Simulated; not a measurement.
Where PBE misses the bulk modulus: 11 values for a set of bcc solids

PBE was set against 11 reference values (bcc Ba, bcc Cs, bcc Fe, bcc K, bcc Li, bcc Mo, bcc Na, bcc Nb, bcc Ta, bcc V, bcc W), measured values corrected to a static lattice. Its mean error is -0.2 % and its mean absolute error 5.2 % (median 3.1 %); 9 of 11 lie within 10 %, and the value is below the reference in 8 of 11 cases.

All rows, largest deviation first (by %; values in GPa; a dash: no usable value at that level):

```json
[
 {"solid": "bcc V", "reference": "161", "PBE": "182", "PBE error (%)": "+13.3", "HSE06": "207", "PBE0": "211", "r²SCAN": "194"},
 {"solid": "bcc Fe", "reference": "174", "PBE": "197", "PBE error (%)": "+13.0", "HSE06": "166", "PBE0": "170", "r²SCAN": "170"},
 {"solid": "bcc Cs", "reference": "2.11 (2.11–2.35)", "PBE": "1.96", "PBE error (%)": "-7.3", "HSE06": "1.92", "PBE0": "1.94", "r²SCAN": "1.85"},
 {"solid": "bcc Ba", "reference": "9.34 (9.34–10.6)", "PBE": "8.70", "PBE error (%)": "-6.9", "HSE06": "7.98", "PBE0": "8.45", "r²SCAN": "8.39"},
 {"solid": "bcc K", "reference": "3.75", "PBE": "3.58", "PBE error (%)": "-4.5", "HSE06": "3.47", "PBE0": "3.46", "r²SCAN": "3.44"},
 {"solid": "bcc W", "reference": "312 (300–328)", "PBE": "303", "PBE error (%)": "-3.1", "HSE06": "335", "PBE0": "336", "r²SCAN": "320"},
 {"solid": "bcc Nb", "reference": "173", "PBE": "169", "PBE error (%)": "-2.5", "HSE06": "180", "PBE0": "–", "r²SCAN": "173"},
 {"solid": "bcc Mo", "reference": "265 (265–278)", "PBE": "259", "PBE error (%)": "-2.2", "HSE06": "293", "PBE0": "292", "r²SCAN": "271"},
 {"solid": "bcc Ta", "reference": "198", "PBE": "194", "PBE error (%)": "-1.8", "HSE06": "198", "PBE0": "–", "r²SCAN": "201"},
 {"solid": "bcc Na", "reference": "7.9", "PBE": "7.77", "PBE error (%)": "-1.7", "HSE06": "7.53", "PBE0": "7.55", "r²SCAN": "7.66"},
 {"solid": "bcc Li", "reference": "13.8 (13.1–13.9)", "PBE": "13.9", "PBE error (%)": "+0.8", "HSE06": "13.4", "PBE0": "13.3", "r²SCAN": "13.1"}
]
```

All these references are brought to a static lattice.

Spin–orbit coupling is left out, also for the solids with elements from indium on (bcc Ba, bcc Cs, bcc Ta, bcc W); its size isn't shown.

Brackets give the range of the sources taken for a reference, where it is wide; it can hold other temperatures.

Differences are worked out from unrounded values.

Programs: an electronic-structure code.

The program's runs of these crystals have no spin polarisation, but for bcc Fe. Meta-GGA and hybrid levels favour moments, which can bear on bcc V, bcc Fe.

Density-functional runs with spin start from parallel moments for bcc Fe.

Each level is taken at its own relaxed cell. The program's density-functional and Hartree–Fock values are scalar-relativistic unless marked +SOC, with PAW data made under PBE.

Not in this set, of the bcc solids with a reference value in our tables and a result at some level: 2 for sources at odds. These can be a level's best or worst cases. Solids held back whole aren't counted. Layered and molecular crystals are counted apart. The metals Ce to Yb are counted apart.

References as tabulated in Levämäki et al. (2014), arXiv:1402.3671; doi:10.1021/acs.jctc.3c00612; Mejia-Rodriguez and Trickey (2018), arXiv:1807.09216.
